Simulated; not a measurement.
# BNH (doublet): the correlation ladder at distance B1–N2 = 1.620 Å, 6-31G

How much of the correlation energy of BNH (doublet) does each wave-function method recover here?

Computed with an electronic-structure code, Gaussian basis. Level: 6-31G, core rule «outside noble gas», up to 2 orbitals frozen.

To be run: UHF; CCSD(T) on ROHF; CCSD(T) on UHF; BCCD(T) on ROHF; CISD; CCSDT(Q) on ROHF; CCSDT(Q) on UHF; CISDTQ; CCSDTQ on ROHF; CASSCF and MRCISD+Q, 3 electrons in 3 orbitals; CASSCF and NEVPT2, 3 electrons in 3 orbitals; CASSCF and MRCISD+Q, 9 electrons in 9 orbitals; CASSCF and NEVPT2, 9 electrons in 9 orbitals; Full CI; Full CI in the symmetry of the determinant.

21 further runs of the same task are left out: 2 for a known fault of the program, 13 that didn't finish, 6 set aside as unsound or not needed.

## (1) What is computed

The geometry derives from a PBE0/def2-TZVP stationary point (not a proven minimum). One bond is set to the value named and the two fragments are kept rigid.

3 atoms, charge 0, spin multiplicity 2.

Atoms are counted from 1 here; the program's logs count them from 0.

Bond lengths: B1–N2 1.620 Å, B1–H3 1.174 Å. Angles: N2–B1–H3 180.0°.

In the tables R marks a restricted open-shell determinant and U an unrestricted one; 'pair' is the active space of 3 electrons in 3 orbitals; 'valence' is the active space of 9 electrons in 9 orbitals; energies count from the table's Hartree-Fock row.

## (2) UHF

in.yaml

```yaml
crystal:
  periodic: [false, false, false]
  atoms:
    - {symbol: B, position_ang: [0.000000, 0.000000, 0.148703]}
    - {symbol: N, position_ang: [0.000000, 0.000000, -1.471297]}
    - {symbol: H, position_ang: [0.000000, 0.000000, 1.322595]}
basis:
  gaussian: {orbitals: 6-31G}
magnetization: {spin_polarized: true, initial_magnetization: 1}
hamiltonian: {xc: hf}
output: {orbitals: {seedname: orbitals}}
```

On the command line:

```console
dft run in.yaml --threads 1 --pin off --events-out ev --progress --plain --max-ram 2393MiB
```

The log of the run:

```text
Functional definition: HF
  name "HF"
  cite "Fock, Z. Phys. 61, 126 (1930) doi:10.1007/BF01340294"
  parent pbe
  exchange = exact_x
  correlation = 0
290 factors; integrals over basis functions are off by at most 2.4e-4 eV
mean field evaluation 1: about -2161.5291 eV, gradient 1.9e1 eV
mean field evaluation 2: about -2161.5304 eV, gradient 1.9e1 eV
mean field evaluation 4: about -2163.9737 eV, gradient 1.7e0 eV
mean field evaluation 8: about -2163.9115 eV, gradient 9.9e-1 eV
mean field evaluation 16: about -2164.7854 eV, gradient 1.9e-5 eV
mean field evaluation 32: about -2164.1044 eV, gradient 1.3e0 eV
mean field evaluation 64: about -2161.4383 eV, gradient 9.7e0 eV
mean field -2164.78537596 eV, -79.5543952224 hartree, gradient 1.9e-5 eV, S^2 1.462348; 5 other end points of the search recorded, 0 dependent functions left out
reference -2164.78537596 eV, -79.5543952224 hartree; 7, 6 occupied and 13, 14 virtual orbitals, 290 factors
Total energy: -2164.78537596 eV, -79.5543952224 hartree
```

Run time: 0.15 s. Hardware: 1 thread of Arm Neoverse V2, shared host.

From the report: ⟨S²⟩ of the determinant 1.462 (pure doublet: 0.75). The determinant is far from a pure spin state, so its energy mixes those of several spin states (harmless only where they are near-degenerate, as at dissociation).

## (3) CCSD(T) on ROHF

Edit in.yaml of step 2 so:

```diff
@@ -8,4 +8,4 @@
   gaussian: {orbitals: 6-31G}
-magnetization: {spin_polarized: true, initial_magnetization: 1}
-hamiltonian: {xc: hf}
-output: {orbitals: {seedname: orbitals}}
+magnetization: {spin_polarized: false, initial_magnetization: 1}
+correlation: {method: ccsd_t, electrons: outside_noble_gas}
+output: {forces: true}
```

Launched as before.

The log of the run, shortened:

```text
Functional definition: HF
  name "HF"
  cite "Fock, Z. Phys. 61, 126 (1930) doi:10.1007/BF01340294"
  parent pbe
[...]
290 factors; integrals over basis functions are off by at most 2.4e-4 eV
[...]
mean field -2163.96395673 eV, -79.5242086223 hartree, gradient 2.9e-6 eV, S^2 0.750000; 4 other end points of the search recorded, 0 dependent functions left out
[...]
determinant -2163.96395673 eV, -79.5242086223 hartree, with singles and doubles -2168.83963486 eV, -79.7033864887 hartree
determinant -2161.46951585 eV, -79.4325396109 hartree, with singles and doubles -2167.01805220 eV, -79.6364445609 hartree
determinant -2163.67539987 eV, -79.5136043532 hartree, with singles and doubles -2168.84884537 eV, -79.7037249688 hartree
determinant -2163.67539987 eV, -79.5136043532 hartree, with singles and doubles -2168.85279810 eV, -79.7038702291 hartree
[...]
unrestricted determinant -2164.78537596 eV, -79.5543952224 hartree, S^2 1.4623
2 core orbitals not correlated: weight in the atoms' cores, before any rotation towards them, 1.000 or more for the frozen orbitals, at most 0.000 for the correlated occupied ones
reference -2163.96395673 eV, -79.5242086223 hartree; 5, 4 occupied and 13, 14 virtual orbitals, 290 factors
second order -4.40063560 eV of doubles, -0.01411531 eV of singles
cycle   1  -4.88182493 eV  change   -1.1e-6 eV  update   4.2e-6
[...]
cycle   4  -4.88183078 eV  change   -1.7e-7 eV  update   6.1e-7
perturbative correction -0.25154811 eV, -0.0092442224 hartree
[...]
Total energy: -2169.09733561 eV, -79.7128568167 hartree
Atom 0 at     0.000000     0.000000     0.148703 Å, force     0.000000     0.000000    -6.827064 eV/Å
Atom 1 at     0.000000     0.000000    -1.471297 Å, force     0.000000    -0.000000     6.397587 eV/Å
Atom 2 at     0.000000     0.000000     1.322595 Å, force     0.000000    -0.000000     0.429477 eV/Å
Dipole moment:     0.000000     0.000000     0.564973 e Å
```

It took 0.81 s on 1 thread of Arm Neoverse V2, shared host.

From the report: correlation -5.1334 eV; T1 0.050; largest double amplitude 0.18.

## (4) CCSD(T) on UHF

Edit in.yaml of step 3 so:

```diff
@@ -8,3 +8,3 @@
   gaussian: {orbitals: 6-31G}
-magnetization: {spin_polarized: false, initial_magnetization: 1}
+magnetization: {spin_polarized: true, initial_magnetization: 1}
 correlation: {method: ccsd_t, electrons: outside_noble_gas}
```

The command is unchanged.

The log of the run, shortened:

```text
Functional definition: HF
  name "HF"
  cite "Fock, Z. Phys. 61, 126 (1930) doi:10.1007/BF01340294"
  parent pbe
[...]
290 factors; integrals over basis functions are off by at most 2.4e-4 eV
[...]
mean field -2164.78537596 eV, -79.5543952224 hartree, gradient 1.6e-6 eV, S^2 1.462348; 11 other end points of the search recorded, 0 dependent functions left out
determinant -2164.78537596 eV, -79.5543952224 hartree, with singles and doubles -2168.83067247 eV, -79.7030571272 hartree
determinant -2164.02811851 eV, -79.5265665244 hartree, with singles and doubles -2168.79586778 eV, -79.7017780781 hartree
determinant -2162.57102841 eV, -79.4730194507 hartree, with singles and doubles -2167.00150238 eV, -79.6358363660 hartree
determinant -2162.31890287 eV, -79.4637540082 hartree, with singles and doubles -2165.50126033 eV, -79.5807034878 hartree
[...]
determinant -2163.93659228 eV, -79.5232029976 hartree, with singles and doubles -2168.83749876 eV, -79.7033079886 hartree
2 core orbitals not correlated: weight in the atoms' cores, before any rotation towards them, 1.000 or more for the frozen orbitals, at most 0.000 for the correlated occupied ones
reference -2164.78537596 eV, -79.5543952224 hartree; 5, 4 occupied and 13, 14 virtual orbitals, 290 factors
second order -2.77306736 eV of doubles, -0.00000000 eV of singles
cycle   1  -4.11342182 eV  change    2.5e-6 eV  update   3.1e-6
[...]
cycle   3  -4.11341380 eV  change    2.5e-6 eV  update   1.1e-6
perturbative correction -0.15552313 eV, -0.0057153698 hartree
[...]
Total energy: -2169.05431290 eV, -79.7112757611 hartree
Atom 0 at     0.000000     0.000000     0.148703 Å, force    -0.000000     0.000000    -6.989802 eV/Å
Atom 1 at     0.000000     0.000000    -1.471297 Å, force     0.000000     0.000000     6.587064 eV/Å
Atom 2 at     0.000000     0.000000     1.322595 Å, force    -0.000000     0.000000     0.402737 eV/Å
Dipole moment:    -0.000000    -0.000000     0.561318 e Å
```

Run time: 1.1 s. Hardware: 1 thread of Arm Neoverse V2, shared host.

From the report: ⟨S²⟩ of the determinant 1.462 (pure doublet: 0.75); correlation -4.2689 eV; T1 0.109; largest double amplitude 0.23. The determinant is far from a pure spin state, so its energy mixes those of several spin states (harmless only where they are near-degenerate, as at dissociation).

## (5) BCCD(T) on ROHF

Edit in.yaml of step 4 so:

```diff
@@ -8,4 +8,3 @@
   gaussian: {orbitals: 6-31G}
-magnetization: {spin_polarized: true, initial_magnetization: 1}
-correlation: {method: ccsd_t, electrons: outside_noble_gas}
-output: {forces: true}
+magnetization: {spin_polarized: false, initial_magnetization: 1}
+correlation: {method: bccd_t, electrons: outside_noble_gas}
```

Same command.

The log of the run, shortened:

```text
Functional definition: HF
  name "HF"
  cite "Fock, Z. Phys. 61, 126 (1930) doi:10.1007/BF01340294"
  parent pbe
[...]
290 factors; integrals over basis functions are off by at most 2.4e-4 eV
[...]
mean field -2163.96395673 eV, -79.5242086223 hartree, gradient 2.9e-6 eV, S^2 0.750000; 4 other end points of the search recorded, 0 dependent functions left out
[...]
determinant -2163.96395673 eV, -79.5242086223 hartree, with singles and doubles -2168.83963486 eV, -79.7033864887 hartree
determinant -2161.46951585 eV, -79.4325396109 hartree, with singles and doubles -2167.01805220 eV, -79.6364445609 hartree
determinant -2163.67539987 eV, -79.5136043532 hartree, with singles and doubles -2168.84884537 eV, -79.7037249688 hartree
determinant -2163.67539987 eV, -79.5136043532 hartree, with singles and doubles -2168.85279810 eV, -79.7038702291 hartree
determinant -2163.96395673 eV, -79.5242086223 hartree, with singles and doubles -2168.84578053 eV, -79.7036123379 hartree
unrestricted determinant -2164.78537596 eV, -79.5543952224 hartree, S^2 1.4623
2 core orbitals not correlated: weight in the atoms' cores, before any rotation towards them, 1.000 or more for the frozen orbitals, at most 0.000 for the correlated occupied ones
reference -2163.96395673 eV, -79.5242086223 hartree; 5, 4 occupied and 13, 14 virtual orbitals, 290 factors
second order -4.40063560 eV of doubles, -0.01411531 eV of singles
cycle   1  -4.79940422 eV  change    8.2e-2 eV  update   5.1e-2
[...]
cycle  15  -4.82410109 eV  change    6.5e-6 eV  update   5.0e-6
perturbative correction -0.29129825 eV, -0.0107050133 hartree
Total energy: -2169.07935607 eV, -79.7121960808 hartree
```

It took 0.81 s on 1 thread of Arm Neoverse V2, shared host.

From the report: correlation -5.1154 eV; largest double amplitude 0.17.

## (6) CISD

Edit in.yaml of step 5 so:

```diff
@@ -9,2 +9,2 @@
 magnetization: {spin_polarized: false, initial_magnetization: 1}
-correlation: {method: bccd_t, electrons: outside_noble_gas}
+correlation: {active_space: {ras: {orbitals: [4, 1, 13], electrons: 9, max_holes: 2, max_particles: 2}, fixed_orbitals: true}}
```

Launched as before.

The log of the run:

```text
Functional definition: HF
  name "HF"
  cite "Fock, Z. Phys. 61, 126 (1930) doi:10.1007/BF01340294"
  parent pbe
  exchange = exact_x
  correlation = 0
290 factors; integrals over basis functions are off by at most 2.4e-4 eV
mean field evaluation 1: about -2161.5928 eV, gradient 2.6e1 eV
mean field evaluation 2: about -2161.5941 eV, gradient 2.6e1 eV
mean field evaluation 4: about -2163.8052 eV, gradient 3.0e0 eV
mean field evaluation 8: about -2163.9635 eV, gradient 2.3e-1 eV
mean field evaluation 16: about -2163.9642 eV, gradient 1.3e-1 eV
mean field evaluation 32: about -2163.7717 eV, gradient 4.8e0 eV
mean field -2163.96395673 eV, -79.5242086223 hartree, gradient 2.9e-6 eV, S^2 0.750000; 4 other end points of the search recorded, 0 dependent functions left out
reference -2163.96395673 eV, -79.5242086223 hartree; 7, 6 occupied and 13, 14 virtual orbitals, 290 factors
state -2168.50717095 eV, -79.6911686656 hartree
Total energy: -2168.50717095 eV, -79.6911686656 hartree
```

It took 0.48 s on 1 thread of Arm Neoverse V2, shared host.

From the report: 2,264 determinants.

## (7) CCSDT(Q) on ROHF

Edit in.yaml of step 6 so:

```diff
@@ -9,2 +9,2 @@
 magnetization: {spin_polarized: false, initial_magnetization: 1}
-correlation: {active_space: {ras: {orbitals: [4, 1, 13], electrons: 9, max_holes: 2, max_particles: 2}, fixed_orbitals: true}}
+correlation: {method: ccsdt_q, electrons: outside_noble_gas}
```

Launched as before.

The log of the run, shortened:

```text
Functional definition: HF
  name "HF"
  cite "Fock, Z. Phys. 61, 126 (1930) doi:10.1007/BF01340294"
  parent pbe
[...]
449 factors; integrals over basis functions are off by at most 8.0e-8 eV
[...]
mean field -2163.96399810 eV, -79.5242101427 hartree, gradient 2.9e-6 eV, S^2 0.750000; 4 other end points of the search recorded, 0 dependent functions left out
[...]
determinant -2163.96399810 eV, -79.5242101427 hartree, with singles and doubles -2168.83967359 eV, -79.7033879122 hartree
determinant -2161.46958316 eV, -79.4325420844 hartree, with singles and doubles -2167.01811452 eV, -79.6364468511 hartree
determinant -2163.67544195 eV, -79.5136058997 hartree, with singles and doubles -2168.84888483 eV, -79.7037264188 hartree
determinant -2163.67544195 eV, -79.5136058997 hartree, with singles and doubles -2168.85283677 eV, -79.7038716501 hartree
determinant -2163.96399810 eV, -79.5242101427 hartree, with singles and doubles -2168.84581854 eV, -79.7036137348 hartree
unrestricted determinant -2164.78540033 eV, -79.5543961177 hartree, S^2 1.4623
2 core orbitals not correlated: weight in the atoms' cores, before any rotation towards them, 1.000 or more for the frozen orbitals, at most 0.000 for the correlated occupied ones
reference -2163.96399810 eV, -79.5242101427 hartree; 5, 4 occupied and 13, 14 virtual orbitals, 449 factors
second order -4.40067327 eV of doubles, -0.01411478 eV of singles
cycle   1  -4.36135890 eV  change    5.4e-2 eV  update   1.5e-1
[...]
cycle  24  -5.17043910 eV  change    1.0e-7 eV  update   6.0e-7
perturbative correction -0.02077127 eV, -0.0007633299 hartree
Total energy: -2169.15520846 eV, -79.7149836049 hartree
```

Run time: 3.3 s. Hardware: 1 thread of Arm Neoverse V2, shared host.

From the report: correlation -5.1912 eV; T1 0.045; largest double amplitude 0.20.

## (8) CCSDT(Q) on UHF

Edit in.yaml of step 7 so:

```diff
@@ -8,3 +8,3 @@
   gaussian: {orbitals: 6-31G}
-magnetization: {spin_polarized: false, initial_magnetization: 1}
+magnetization: {spin_polarized: true, initial_magnetization: 1}
 correlation: {method: ccsdt_q, electrons: outside_noble_gas}
```

The command is unchanged.

The log of the run, shortened:

```text
Functional definition: HF
  name "HF"
  cite "Fock, Z. Phys. 61, 126 (1930) doi:10.1007/BF01340294"
  parent pbe
[...]
449 factors; integrals over basis functions are off by at most 8.0e-8 eV
[...]
mean field -2164.78540033 eV, -79.5543961177 hartree, gradient 1.6e-6 eV, S^2 1.462343; 11 other end points of the search recorded, 0 dependent functions left out
determinant -2164.78540033 eV, -79.5543961177 hartree, with singles and doubles -2168.83071271 eV, -79.7030586057 hartree
determinant -2164.02816482 eV, -79.5265682260 hartree, with singles and doubles -2168.79591055 eV, -79.7017796502 hartree
determinant -2162.57107888 eV, -79.4730213055 hartree, with singles and doubles -2167.00156816 eV, -79.6358387835 hartree
determinant -2162.31893802 eV, -79.4637552999 hartree, with singles and doubles -2165.50130426 eV, -79.5807051022 hartree
determinant -2164.78540033 eV, -79.5543961177 hartree, with singles and doubles -2168.89884276 eV, -79.7055623391 hartree
determinant -2164.02816482 eV, -79.5265682260 hartree, with singles and doubles -2168.84886771 eV, -79.7037257896 hartree
determinant -2163.93663585 eV, -79.5232045985 hartree, with singles and doubles -2168.82911600 eV, -79.7029999279 hartree
determinant -2163.93663585 eV, -79.5232045985 hartree, with singles and doubles -2168.83753790 eV, -79.7033094268 hartree
2 core orbitals not correlated: weight in the atoms' cores, before any rotation towards them, 1.000 or more for the frozen orbitals, at most 0.000 for the correlated occupied ones
reference -2164.78540033 eV, -79.5543961177 hartree; 5, 4 occupied and 13, 14 virtual orbitals, 449 factors
second order -2.77309582 eV of doubles, -0.00000000 eV of singles
cycle   1  -3.14344232 eV  change   -3.7e-1 eV  update   9.8e-2
[...]
cycle  26  -4.34971368 eV  change    6.7e-7 eV  update   4.5e-7
perturbative correction -0.03693273 eV, -0.0013572528 hartree
Total energy: -2169.17204673 eV, -79.7156023999 hartree
```

Wall time 3.3 s (1 thread of Arm Neoverse V2, shared host).

From the report: ⟨S²⟩ of the determinant 1.462 (pure doublet: 0.75); correlation -4.3866 eV; T1 0.118; largest double amplitude 0.26. The determinant is far from a pure spin state, so its energy mixes those of several spin states (harmless only where they are near-degenerate, as at dissociation).

## (9) CISDTQ

Edit in.yaml of step 8 so:

```diff
@@ -8,3 +8,3 @@
   gaussian: {orbitals: 6-31G}
-magnetization: {spin_polarized: true, initial_magnetization: 1}
-correlation: {method: ccsdt_q, electrons: outside_noble_gas}
+magnetization: {spin_polarized: false, initial_magnetization: 1}
+correlation: {active_space: {ras: {orbitals: [4, 1, 13], electrons: 9, max_holes: 4, max_particles: 4}, fixed_orbitals: true}}
```

The command is unchanged.

The log of the run:

```text
Functional definition: HF
  name "HF"
  cite "Fock, Z. Phys. 61, 126 (1930) doi:10.1007/BF01340294"
  parent pbe
  exchange = exact_x
  correlation = 0
290 factors; integrals over basis functions are off by at most 2.4e-4 eV
mean field evaluation 1: about -2161.5928 eV, gradient 2.6e1 eV
mean field evaluation 2: about -2161.5941 eV, gradient 2.6e1 eV
mean field evaluation 4: about -2163.8052 eV, gradient 3.0e0 eV
mean field evaluation 8: about -2163.9635 eV, gradient 2.3e-1 eV
mean field evaluation 16: about -2163.9642 eV, gradient 1.3e-1 eV
mean field evaluation 32: about -2163.7717 eV, gradient 4.8e0 eV
mean field -2163.96395673 eV, -79.5242086223 hartree, gradient 2.9e-6 eV, S^2 0.750000; 4 other end points of the search recorded, 0 dependent functions left out
reference -2163.96395673 eV, -79.5242086223 hartree; 7, 6 occupied and 13, 14 virtual orbitals, 290 factors
state -2169.11983415 eV, -79.7136836229 hartree
Total energy: -2169.11983415 eV, -79.7136836229 hartree
```

Run time: 6 s. Hardware: 1 thread of Arm Neoverse V2, shared host.

From the report: 257,642 determinants.

## (10) CCSDTQ on ROHF

Edit in.yaml of step 9 so:

```diff
@@ -9,2 +9,2 @@
 magnetization: {spin_polarized: false, initial_magnetization: 1}
-correlation: {active_space: {ras: {orbitals: [4, 1, 13], electrons: 9, max_holes: 4, max_particles: 4}, fixed_orbitals: true}}
+correlation: {method: ccsdtq, electrons: outside_noble_gas}
```

The command is unchanged.

The log of the run, shortened:

```text
Functional definition: HF
  name "HF"
  cite "Fock, Z. Phys. 61, 126 (1930) doi:10.1007/BF01340294"
  parent pbe
[...]
449 factors; integrals over basis functions are off by at most 8.0e-8 eV
[...]
mean field -2163.96399810 eV, -79.5242101427 hartree, gradient 2.9e-6 eV, S^2 0.750000; 4 other end points of the search recorded, 0 dependent functions left out
[...]
determinant -2163.96399810 eV, -79.5242101427 hartree, with singles and doubles -2168.83967359 eV, -79.7033879122 hartree
determinant -2161.46958316 eV, -79.4325420844 hartree, with singles and doubles -2167.01811452 eV, -79.6364468511 hartree
determinant -2163.67544195 eV, -79.5136058997 hartree, with singles and doubles -2168.84888483 eV, -79.7037264188 hartree
determinant -2163.67544195 eV, -79.5136058997 hartree, with singles and doubles -2168.85283677 eV, -79.7038716501 hartree
determinant -2163.96399810 eV, -79.5242101427 hartree, with singles and doubles -2168.84581854 eV, -79.7036137348 hartree
unrestricted determinant -2164.78540033 eV, -79.5543961177 hartree, S^2 1.4623
2 core orbitals not correlated: weight in the atoms' cores, before any rotation towards them, 1.000 or more for the frozen orbitals, at most 0.000 for the correlated occupied ones
reference -2163.96399810 eV, -79.5242101427 hartree; 5, 4 occupied and 13, 14 virtual orbitals, 449 factors
second order -4.40067327 eV of doubles, -0.01411478 eV of singles
cycle   1  -4.36135890 eV  change    5.4e-2 eV  update   1.5e-1
[...]
cycle  24  -5.19309534 eV  change    2.1e-7 eV  update   7.7e-7
Total energy: -2169.15709344 eV, -79.7150528764 hartree
```

It took 33 s on 1 thread of Arm Neoverse V2, shared host; peak memory 0.31 GiB.

From the report: correlation -5.1931 eV; T1 0.044; largest double amplitude 0.20.

## (11) CASSCF and MRCISD+Q, 3 electrons in 3 orbitals

Edit in.yaml of step 10 so:

```diff
@@ -9,2 +9,2 @@
 magnetization: {spin_polarized: false, initial_magnetization: 1}
-correlation: {method: ccsdtq, electrons: outside_noble_gas}
+correlation: {method: fic_mrcisd_q, electrons: outside_noble_gas, active_space: {window: {electrons: 3, orbitals: 3}}}
```

The command is unchanged.

The log of the run, shortened:

```text
Functional definition: HF
  name "HF"
  cite "Fock, Z. Phys. 61, 126 (1930) doi:10.1007/BF01340294"
  parent pbe
[...]
290 factors; integrals over basis functions are off by at most 2.4e-4 eV
[...]
mean field -2163.96395673 eV, -79.5242086223 hartree, gradient 2.9e-6 eV, S^2 0.750000; 4 other end points of the search recorded, 0 dependent functions left out
reference -2163.96395673 eV, -79.5242086223 hartree; 7, 6 occupied and 13, 14 virtual orbitals, 290 factors
state -2165.21213435 eV, -79.5700783040 hartree
contracted CI cycle   1: correlation 0.00000000 eV, 0.0000000000 hartree, residual 1.42e1 eV
contracted CI cycle   2: correlation -3.26064284 eV, -0.1198264141 hartree, residual 3.14e0 eV
contracted CI cycle   3: correlation -3.46517354 eV, -0.1273427788 hartree, residual 9.72e-1 eV
contracted CI cycle   4: correlation -3.48883618 eV, -0.1282123647 hartree, residual 3.39e-1 eV
contracted CI cycle   5: correlation -3.49208518 eV, -0.1283317635 hartree, residual 1.36e-1 eV
contracted CI cycle   6: correlation -3.49253790 eV, -0.1283484005 hartree, residual 5.26e-2 eV
contracted CI cycle   7: correlation -3.49259893 eV, -0.1283506434 hartree, residual 1.72e-2 eV
contracted CI cycle   8: correlation -3.49260625 eV, -0.1283509124 hartree, residual 5.96e-3 eV
contracted CI cycle   9: correlation -3.49260712 eV, -0.1283509442 hartree, residual 2.18e-3 eV
contracted CI cycle  10: correlation -3.49260723 eV, -0.1283509482 hartree, residual 7.37e-4 eV
state -2165.21213435 eV, -79.5700783040 hartree; corrected -2169.00889288 eV, -79.7096066061 hartree
Total energy: -2169.00889288 eV, -79.7096066061 hartree
```

Run time: 0.27 s. Hardware: 1 thread of Arm Neoverse V2, shared host.

From the report: 5 determinants; active occupations 1.79, 1.00, 0.21.

[end of part 1 of 2]
